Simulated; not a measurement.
**BO (quartet): one geometry, many settings at distance B1–O2 = 4.739 Å**

What do other methods and options give for BO (quartet) at this geometry, and how long do they take?

Computed with an electronic-structure code, Gaussian basis. Level: the settings change from run to run.

21 further runs of the same task are left out: 15 that didn't finish, 6 set aside as unsound or not needed.

## 1. The system

The geometry derives from a PBE0/def2-TZVP stationary point (not a proven minimum). One bond is set to the value named and the two fragments are kept rigid.

2 atoms, charge 0, spin multiplicity 4.

Atoms are counted from 1 here; the program's logs count them from 0.

No contacts short enough for the rule that draws bonds.

## 2. CASCI(13,8)/6-31G

in.yaml reads:

```yaml
crystal:
  periodic: [false, false, false]
  atoms:
    - {symbol: B, position_ang: [0.000000, 0.000000, 0.000000]}
    - {symbol: O, position_ang: [0.000000, 0.000000, 4.739000]}
basis:
  gaussian: {orbitals: 6-31G}
magnetization: {spin_polarized: false, initial_magnetization: 3}
correlation: {active_space: {window: {electrons: 13, orbitals: 8}, fixed_orbitals: true, states: [{multiplicity: 4, weights: [0.5, 0.5, 1, 1]}]}}
```

On the command line:

```console
dft run in.yaml --threads 1 --pin off --events-out ev --progress --plain --max-ram 2393MiB
```

Log:

```text
Functional definition: HF
  name "HF"
  cite "Fock, Z. Phys. 61, 126 (1930) doi:10.1007/BF01340294"
  parent pbe
  exchange = exact_x
  correlation = 0
309 factors; integrals over basis functions are off by at most 3.7e-8 eV
mean field evaluation 1: about -2701.4601 eV, gradient 9.4e0 eV
mean field evaluation 2: about -2701.4601 eV, gradient 9.4e0 eV
mean field evaluation 4: about -2702.0161 eV, gradient 9.2e-1 eV
mean field evaluation 8: about -2702.0232 eV, gradient 1.2e-3 eV
mean field evaluation 16: about -2702.0235 eV, gradient 1.2e-1 eV
mean field evaluation 32: about -2702.0282 eV, gradient 2.8e-2 eV
mean field evaluation 64: about -2702.0246 eV, gradient 2.4e-1 eV
mean field evaluation 96: about -2702.0277 eV, gradient 3.5e-7 eV
mean field evaluation 128: about -2702.0245 eV, gradient 7.0e-7 eV
mean field evaluation 160: about -2702.0163 eV, gradient 1.5e0 eV
mean field evaluation 192: about -2702.0282 eV, gradient 2.2e-3 eV
mean field evaluation 224: about -2702.0232 eV, gradient 2.2e-5 eV
mean field evaluation 256: about -2702.0204 eV, gradient 3.1e-3 eV
mean field -2702.02830814 eV, -99.2977088236 hartree, gradient 7.9e-11 eV, S^2 3.750000; 19 other end points of the search recorded, 0 dependent functions left out
reference -2702.02830814 eV, -99.2977088236 hartree; 8, 5 occupied and 10, 13 virtual orbitals, 309 factors
state -2702.02834798 eV, -99.2977102878 hartree
state -2701.90483017 eV, -99.2931710917 hartree
state -2701.90349247 eV, -99.2931219323 hartree
state -2695.33175029 eV, -99.0516148616 hartree
Total energy: -2699.73394394 eV, -99.2133924946 hartree
```

It took 0.39 s on 1 thread of Arm Neoverse V2, shared host.

From the report: 11 determinants; active occupations (of the averaged states) 2.00, 2.00, 2.00, 1.67, 1.50, 1.33, 1.33, 1.17.

## 3. CCSD on ROHF/cc-pVDZ

in.yaml reads:

```yaml
crystal:
  periodic: [false, false, false]
  atoms:
    - {symbol: B, position_ang: [0.000000, 0.000000, 0.000000]}
    - {symbol: O, position_ang: [0.000000, 0.000000, 4.739000]}
basis:
  gaussian: {orbitals: cc-pVDZ}
magnetization: {spin_polarized: false, initial_magnetization: 3}
correlation: {method: ccsd, electrons: valence, diis_vectors: 2}
output: {forces: true}
```

Same command.

Log, cut to the lines that bear on the results:

```text
Functional definition: HF
  name "HF"
  cite "Fock, Z. Phys. 61, 126 (1930) doi:10.1007/BF01340294"
  parent pbe
[...]
260 factors; integrals over basis functions are off by at most 2.8e-4 eV
[...]
mean field -2702.47964212 eV, -99.3142950414 hartree, gradient 7.5e-10 eV, S^2 3.750000; 22 other end points of the search recorded, 0 dependent functions left out
[...]
determinant -2702.47964212 eV, -99.3142950414 hartree, with singles and doubles -2707.47501313 eV, -99.4978715401 hartree
determinant -2702.47725249 eV, -99.3142072242 hartree, with singles and doubles -2707.47185346 eV, -99.4977554244 hartree
determinant -2702.47435688 eV, -99.3141008124 hartree, with singles and doubles -2707.46922193 eV, -99.4976587174 hartree
determinant -2702.47288447 eV, -99.3140467025 hartree, with singles and doubles -2707.46782967 eV, -99.4976075528 hartree
[...]
determinant -2702.47288447 eV, -99.3140467025 hartree, with singles and doubles -2707.46790712 eV, -99.4976103988 hartree
determinant -2702.46983200 eV, -99.3139345260 hartree, with singles and doubles -2707.46550410 eV, -99.4975220897 hartree
2 core orbitals not correlated: weight in the atoms' cores, before any rotation towards them, 1.000 or more for the frozen orbitals, at most 0.000 for the correlated occupied ones
reference -2702.47964212 eV, -99.3142950414 hartree; 6, 3 occupied and 20, 23 virtual orbitals, 260 factors
second order -3.83086052 eV of doubles, -0.15126772 eV of singles
cycle   1  -4.99521506 eV  change    2.1e-6 eV  update   3.3e-6
[...]
cycle   6  -4.99521282 eV  change   5.1e-10 eV  update  9.5e-10
[...]
Total energy: -2707.47485494 eV, -99.4978657267 hartree
Atom 0 at     0.000000     0.000000     0.000000 Å, force    -0.000000     0.000000     0.012441 eV/Å
Atom 1 at     0.000000     0.000000     4.739000 Å, force     0.000000    -0.000000    -0.012441 eV/Å
Dipole moment:    -0.000000     0.000000     0.004995 e Å
```

It took 2.9 s on 1 thread of Arm Neoverse V2, shared host.

From the report: correlation -4.9952 eV; T1 0.015; largest double amplitude 0.13.

## 4. MP2 on UHF/STO-3G

in.yaml reads:

```yaml
crystal:
  periodic: [false, false, false]
  atoms:
    - {symbol: B, position_ang: [0.000000, 0.000000, 0.000000]}
    - {symbol: O, position_ang: [0.000000, 0.000000, 4.739000]}
basis:
  gaussian: {orbitals: STO-3G}
magnetization: {spin_polarized: true, initial_magnetization: 3}
correlation: {method: mp2, electrons: outside_noble_gas}
scf: {lower_state_search: full}
```

Launched as before.

Log, cut to the lines that bear on the results:

```text
Functional definition: HF
  name "HF"
  cite "Fock, Z. Phys. 61, 126 (1930) doi:10.1007/BF01340294"
  parent pbe
[...]
121 factors; integrals over basis functions are off by at most 1.5e-6 eV
[...]
mean field -2665.44183975 eV, -97.9531809095 hartree, gradient 1.4e-6 eV, S^2 3.750002; 25 other end points of the search recorded, 0 dependent functions left out
2 core orbitals not correlated: weight in the atoms' cores, before any rotation towards them, 1.000 or more for the frozen orbitals, at most 0.000 for the correlated occupied ones
reference -2665.44183975 eV, -97.9531809095 hartree; 6, 3 occupied and 2, 5 virtual orbitals, 121 factors
second order -0.50769710 eV of doubles, -0.00000000 eV of singles
Total energy: -2665.94953685 eV, -97.9718384338 hartree
```

Wall time 0.21 s (1 thread of Arm Neoverse V2, shared host).

From the report: ⟨S²⟩ of the determinant 3.750 (pure quartet: 3.75).

## 5. CCSD(T)/6-31G*

in.yaml reads:

```yaml
crystal:
  periodic: [false, false, false]
  atoms:
    - {symbol: B, position_ang: [0.000000, 0.000000, 0.000000]}
    - {symbol: O, position_ang: [0.000000, 0.000000, 4.739000]}
basis:
  gaussian: {orbitals: "6-31G*"}
magnetization: {spin_polarized: true, initial_magnetization: 3}
hamiltonian: {xc: {name: B3LYP}}
correlation: {method: ccsd_t, electrons: all}
accuracy: high
output: {forces: true}
```

The command is unchanged.

Log, cut to the lines that bear on the results:

```text
Functional definition: B3LYP
  name "B3LYP"
  cite "Stephens, Devlin, Chabalowski & Frisch, J. Phys. Chem. 98, 11623 (1994) doi:10.1021/j100096a001"
  cite "Becke, Phys. Rev. A 38, 3098 (1988) doi:10.1103/PhysRevA.38.3098"
  cite "Lee, Yang & Parr, Phys. Rev. B 37, 785 (1988) doi:10.1103/PhysRevB.37.785"
  cite "Vosko, Wilk & Nusair, Can. J. Phys. 58, 1200 (1980) doi:10.1139/p80-159"
[...]
417 factors; integrals over basis functions are off by at most 3.1e-9 eV
[...]
mean field -2713.38609736 eV, -99.7150998790 hartree, gradient 9.8e-9 eV, S^2 3.753953; 6 other end points of the search recorded, 0 dependent functions left out
reference -2702.14943702 eV, -99.3021602277 hartree; 8, 5 occupied and 22, 25 virtual orbitals, 417 factors
second order -3.81783576 eV of doubles, -0.09163273 eV of singles
cycle   1  -4.53128232 eV  change   -6.2e-1 eV  update   6.3e-2
[...]
cycle  33  -4.84449765 eV  change  -7.3e-10 eV  update  5.5e-10
perturbative correction -0.04878261 eV, -0.0017927278 hartree
[...]
Total energy: -2707.04271728 eV, -99.4819849605 hartree
Atom 0 at     0.000000     0.000000     0.000000 Å, force    -0.000000    -0.000000     0.007677 eV/Å
Atom 1 at     0.000000     0.000000     4.739000 Å, force     0.000000     0.000000    -0.007677 eV/Å
Dipole moment:    -0.000000    -0.000000     0.003614 e Å
```

Run time: 12 s. Hardware: 1 thread of Arm Neoverse V2, shared host.

From the report: ⟨S²⟩ of the determinant 3.754 (pure quartet: 3.75); correlation -4.8933 eV; T1 0.006; largest double amplitude 0.14. The orbitals are Kohn-Sham ones, so correlation energy and T1 don't compare with those on Hartree-Fock orbitals.

## 6. MRCISD+Q(relaxed)(5,5)/6-31G

in.yaml reads:

```yaml
crystal:
  periodic: [false, false, false]
  atoms:
    - {symbol: B, position_ang: [0.000000, 0.000000, 0.000000]}
    - {symbol: O, position_ang: [0.000000, 0.000000, 4.739000]}
basis:
  gaussian: {orbitals: 6-31G, fitting: {mean_field: def2-universal-jkfit}}
magnetization: {spin_polarized: false, initial_magnetization: 3}
correlation: {method: fic_mrcisd_q_relaxed, electrons: all, active_space: {window: {electrons: 5, orbitals: 5}}}
```

Launched as before.

Log, cut to the lines that bear on the results:

```text
Functional definition: HF
  name "HF"
  cite "Fock, Z. Phys. 61, 126 (1930) doi:10.1007/BF01340294"
  parent pbe
[...]
152 factors; integrals over basis functions are off by at most 4.8e-3 eV
[...]
mean field -2702.02789392 eV, -99.2976936011 hartree, gradient 7.7e-7 eV, S^2 3.750000; 20 other end points of the search recorded, 0 dependent functions left out
reference -2702.02789392 eV, -99.2976936011 hartree; 8, 5 occupied and 10, 13 virtual orbitals, 152 factors
state -2702.53040249 eV, -99.3161604505 hartree
contracted CI cycle   1: correlation 0.00000000 eV, 0.0000000000 hartree, residual 1.37e1 eV
contracted CI cycle   2: correlation -2.08422239 eV, -0.0765937600 hartree, residual 2.66e0 eV
contracted CI cycle   3: correlation -2.22270122 eV, -0.0816827632 hartree, residual 1.10e0 eV
contracted CI cycle   4: correlation -2.24314577 eV, -0.0824340864 hartree, residual 3.95e-1 eV
[...]
contracted CI cycle   4: correlation -2.24320602 eV, -0.0824363008 hartree, residual 3.96e-1 eV
contracted CI cycle   5: correlation -2.24545800 eV, -0.0825190594 hartree, residual 1.08e-1 eV
contracted CI cycle   6: correlation -2.24567860 eV, -0.0825271665 hartree, residual 3.78e-2 eV
contracted CI cycle   7: correlation -2.24569002 eV, -0.0825275862 hartree, residual 1.28e-2 eV
contracted CI cycle   8: correlation -2.24569248 eV, -0.0825276765 hartree, residual 5.78e-3 eV
contracted CI cycle   9: correlation -2.24569271 eV, -0.0825276849 hartree, residual 4.10e-3 eV
contracted CI cycle  10: correlation -2.24569300 eV, -0.0825276956 hartree, residual 4.42e-3 eV
contracted CI cycle  11: correlation -2.24569316 eV, -0.0825277014 hartree, residual 1.15e-3 eV
state -2702.52962130 eV, -99.3161317425 hartree; corrected -2704.88005844 eV, -99.4025087141 hartree
state -2702.53040249 eV, -99.3161604505 hartree; corrected -2704.88073658 eV, -99.4025336352 hartree
Total energy: -2704.88073658 eV, -99.4025336352 hartree
```

Run time: 1.7 s. Hardware: 1 thread of Arm Neoverse V2, shared host.

From the report: 4 determinants; active occupations 1.93, 1.00, 1.00, 1.00, 0.07.

## 7. MRCISD+Q(relaxed)(3,7)/6-31G

Edit in.yaml of step 6 so:

```diff
@@ -8,2 +8,3 @@
 magnetization: {spin_polarized: false, initial_magnetization: 3}
-correlation: {method: fic_mrcisd_q_relaxed, electrons: all, active_space: {window: {electrons: 5, orbitals: 5}}}
+correlation: {method: fic_mrcisd_q_relaxed, electrons: outside_noble_gas, active_space: {window: {electrons: 3, orbitals: 7}, states: [{multiplicity: 4, weights: [0.5, 1, 1, 1]}], root: 3}}
+scf: {lower_state_search: light}
```

The command is unchanged.

Log:

```text
Functional definition: HF
  name "HF"
  cite "Fock, Z. Phys. 61, 126 (1930) doi:10.1007/BF01340294"
  parent pbe
  exchange = exact_x
  correlation = 0
152 factors; integrals over basis functions are off by at most 4.8e-3 eV
mean field evaluation 1: about -2701.4597 eV, gradient 9.4e0 eV
mean field evaluation 2: about -2701.9692 eV, gradient 4.3e0 eV
mean field evaluation 4: about -2702.0209 eV, gradient 4.0e-1 eV
mean field evaluation 8: about -2702.0236 eV, gradient 1.3e-1 eV
mean field evaluation 16: about -2702.0275 eV, gradient 8.0e-3 eV
mean field evaluation 32: about -2702.0242 eV, gradient 2.4e-1 eV
mean field evaluation 64: about -2702.0274 eV, gradient 4.2e-3 eV
mean field evaluation 96: about -2702.0228 eV, gradient 6.2e-2 eV
mean field evaluation 128: about -2702.0279 eV, gradient 8.6e-3 eV
mean field -2702.02789392 eV, -99.2976936012 hartree, gradient 7.9e-7 eV, S^2 3.750000; 20 other end points of the search recorded, 0 dependent functions left out
[... 1 line left out ...]
state -2702.01857105 eV, -99.2973509921 hartree
state -2701.99596890 eV, -99.2965203786 hartree
state -2701.99467194 eV, -99.2964727159 hartree
state -2687.16406381 eV, -98.7514579199 hartree
contracted CI cycle   1: correlation 0.00000000 eV, 0.0000000000 hartree, residual 1.30e1 eV
contracted CI cycle   2: correlation -2.37520480 eV, -0.0872871665 hartree, residual 3.00e0 eV
contracted CI cycle   3: correlation -2.61748081 eV, -0.0961906456 hartree, residual 1.26e0 eV
contracted CI cycle   4: correlation -2.65173196 eV, -0.0974493520 hartree, residual 4.01e-1 eV
contracted CI cycle   5: correlation -2.65475197 eV, -0.0975603353 hartree, residual 6.85e-2 eV
contracted CI cycle   6: correlation -2.65484984 eV, -0.0975639320 hartree, residual 1.15e-2 eV
contracted CI cycle   7: correlation -2.65485335 eV, -0.0975640612 hartree, residual 3.19e-3 eV
contracted CI cycle   8: correlation -2.65485361 eV, -0.0975640706 hartree, residual 1.50e-3 eV
contracted CI cycle   9: correlation -2.65485367 eV, -0.0975640730 hartree, residual 8.89e-4 eV
state -2702.01857105 eV, -99.2973509921 hartree; corrected -2704.86323753 eV, -99.4018905569 hartree
contracted CI cycle   1: correlation 0.00000000 eV, 0.0000000000 hartree, residual 1.30e1 eV
contracted CI cycle   2: correlation -2.38728838 eV, -0.0877312297 hartree, residual 3.03e0 eV
contracted CI cycle   3: correlation -2.63347363 eV, -0.0967783708 hartree, residual 1.28e0 eV
contracted CI cycle   4: correlation -2.66876908 eV, -0.0980754548 hartree, residual 4.04e-1 eV
contracted CI cycle   5: correlation -2.67184609 eV, -0.0981885327 hartree, residual 6.81e-2 eV
contracted CI cycle   6: correlation -2.67194272 eV, -0.0981920837 hartree, residual 1.08e-2 eV
contracted CI cycle   7: correlation -2.67194552 eV, -0.0981921867 hartree, residual 4.07e-3 eV
contracted CI cycle   8: correlation -2.67194587 eV, -0.0981921995 hartree, residual 1.71e-3 eV
contracted CI cycle   9: correlation -2.67194594 eV, -0.0981922023 hartree, residual 5.76e-4 eV
state -2701.99596890 eV, -99.2965203786 hartree; corrected -2704.86251912 eV, -99.4018641559 hartree
contracted CI cycle   1: correlation 0.00000000 eV, 0.0000000000 hartree, residual 1.30e1 eV
contracted CI cycle   2: correlation -2.38726197 eV, -0.0877302592 hartree, residual 3.03e0 eV
contracted CI cycle   3: correlation -2.63345493 eV, -0.0967776835 hartree, residual 1.28e0 eV
contracted CI cycle   4: correlation -2.66876243 eV, -0.0980752105 hartree, residual 4.04e-1 eV
contracted CI cycle   5: correlation -2.67184148 eV, -0.0981883634 hartree, residual 6.82e-2 eV
contracted CI cycle   6: correlation -2.67193832 eV, -0.0981919223 hartree, residual 1.09e-2 eV
contracted CI cycle   7: correlation -2.67194124 eV, -0.0981920294 hartree, residual 4.25e-3 eV
contracted CI cycle   8: correlation -2.67194165 eV, -0.0981920445 hartree, residual 2.00e-3 eV
contracted CI cycle   9: correlation -2.67194178 eV, -0.0981920495 hartree, residual 9.84e-4 eV
[... 168 lines left out ...]
contracted CI cycle  15: correlation -3.62603508 eV, -0.1332543312 hartree, residual 9.08e-2 eV
contracted CI cycle  16: correlation -3.62622919 eV, -0.1332614647 hartree, residual 3.23e-2 eV
contracted CI cycle  17: correlation -3.62638581 eV, -0.1332672205 hartree, residual 1.68e-1 eV
contracted CI cycle  18: correlation -3.62623226 eV, -0.1332615778 hartree, residual 2.17e-2 eV
contracted CI cycle  19: correlation -3.62624688 eV, -0.1332621148 hartree, residual 1.31e-2 eV
contracted CI cycle  20: correlation -3.62623192 eV, -0.1332615652 hartree, residual 2.95e-2 eV
contracted CI cycle  21: correlation -3.62624308 eV, -0.1332619754 hartree, residual 7.79e-3 eV
contracted CI cycle  22: correlation -3.62624758 eV, -0.1332621405 hartree, residual 1.21e-2 eV
contracted CI cycle  23: correlation -3.62631042 eV, -0.1332644498 hartree, residual 9.32e-2 eV
contracted CI cycle  24: correlation -3.62622356 eV, -0.1332612577 hartree, residual 2.13e-2 eV
contracted CI cycle  25: correlation -3.62627722 eV, -0.1332632297 hartree, residual 8.31e-2 eV
contracted CI cycle  26: correlation -3.62622654 eV, -0.1332613674 hartree, residual 1.61e-2 eV
contracted CI cycle  27: correlation -3.62611953 eV, -0.1332574349 hartree, residual 1.75e-1 eV
contracted CI cycle  28: correlation -3.62622311 eV, -0.1332612415 hartree, residual 1.47e-2 eV
contracted CI cycle  29: correlation -3.62628583 eV, -0.1332635463 hartree, residual 1.27e-1 eV
contracted CI cycle  30: correlation -3.62622170 eV, -0.1332611896 hartree, residual 1.18e-2 eV
contracted CI cycle  31: correlation -3.62623133 eV, -0.1332615433 hartree, residual 2.96e-2 eV
contracted CI cycle  32: correlation -3.62622129 eV, -0.1332611746 hartree, residual 7.69e-3 eV
contracted CI cycle  33: correlation -3.62622202 eV, -0.1332612012 hartree, residual 3.07e-3 eV
contracted CI cycle  34: correlation -3.62622244 eV, -0.1332612167 hartree, residual 3.62e-3 eV
contracted CI cycle  35: correlation -3.62622225 eV, -0.1332612096 hartree, residual 5.17e-3 eV
contracted CI cycle  36: correlation -3.62622246 eV, -0.1332612176 hartree, residual 2.46e-3 eV
contracted CI cycle  37: correlation -3.62622336 eV, -0.1332612507 hartree, residual 1.80e-2 eV
contracted CI cycle  38: correlation -3.62622288 eV, -0.1332612330 hartree, residual 1.51e-2 eV
contracted CI cycle  39: correlation -3.62622112 eV, -0.1332611682 hartree, residual 1.53e-1 eV
contracted CI cycle  40: correlation -3.62622267 eV, -0.1332612250 hartree, residual 1.97e-3 eV
contracted CI cycle  41: correlation -3.62622263 eV, -0.1332612237 hartree, residual 1.11e-3 eV
contracted CI cycle  42: correlation -3.62622267 eV, -0.1332612253 hartree, residual 1.06e-3 eV
contracted CI cycle  43: correlation -3.62622262 eV, -0.1332612232 hartree, residual 1.96e-3 eV
contracted CI cycle  44: correlation -3.62622265 eV, -0.1332612244 hartree, residual 3.51e-4 eV
contracted CI cycle  45: correlation -3.62622264 eV, -0.1332612241 hartree, residual 5.66e-4 eV
contracted CI cycle  46: correlation -3.62622265 eV, -0.1332612243 hartree, residual 2.16e-4 eV
contracted CI cycle  47: correlation -3.62622265 eV, -0.1332612244 hartree, residual 2.04e-4 eV
contracted CI cycle  48: correlation -3.62622264 eV, -0.1332612242 hartree, residual 9.75e-4 eV
contracted CI cycle  49: correlation -3.62622265 eV, -0.1332612244 hartree, residual 1.40e-4 eV
contracted CI cycle  50: correlation -3.62622265 eV, -0.1332612244 hartree, residual 9.64e-5 eV
contracted CI cycle  51: correlation -3.62622264 eV, -0.1332612239 hartree, residual 4.09e-3 eV
contracted CI cycle  52: correlation -3.62622265 eV, -0.1332612244 hartree, residual 6.79e-5 eV
contracted CI cycle  53: correlation -3.62622265 eV, -0.1332612244 hartree, residual 4.13e-4 eV
contracted CI cycle  54: correlation -3.62622265 eV, -0.1332612244 hartree, residual 4.70e-5 eV
contracted CI cycle  55: correlation -3.62622265 eV, -0.1332612244 hartree, residual 1.09e-4 eV
contracted CI cycle  56: correlation -3.62622265 eV, -0.1332612244 hartree, residual 2.05e-5 eV
state -2687.15767218 eV, -98.7512230317 hartree; corrected -2691.40631803 eV, -98.9073578869 hartree
state -2702.01857105 eV, -99.2973509921 hartree; corrected -2704.86323753 eV, -99.4018905569 hartree
state -2701.99596890 eV, -99.2965203786 hartree; corrected -2704.86251912 eV, -99.4018641559 hartree
state -2701.99467194 eV, -99.2964727159 hartree; corrected -2704.86122394 eV, -99.4018165591 hartree
state -2687.16406381 eV, -98.7514579199 hartree; corrected -2691.48061012 eV, -98.9100880708 hartree
the orbitals are reached from a further start. From the first start the search ends at -2697.76106962 eV, -99.1408907006 hartree
WARN: 1 active orbitals are nearly empty or full. The corrections depend on them more than the energy does, and are more stable in an active space without them
Total energy: -2691.48061012 eV, -98.9100880708 hartree
```

It took 11 s on 1 thread of Arm Neoverse V2, shared host.

From the report: 16 determinants; active occupations (of the averaged states) 1.00, 1.00, 0.29, 0.29, 0.29, 0.14, 0.00. 

[end of part 1 of 2]
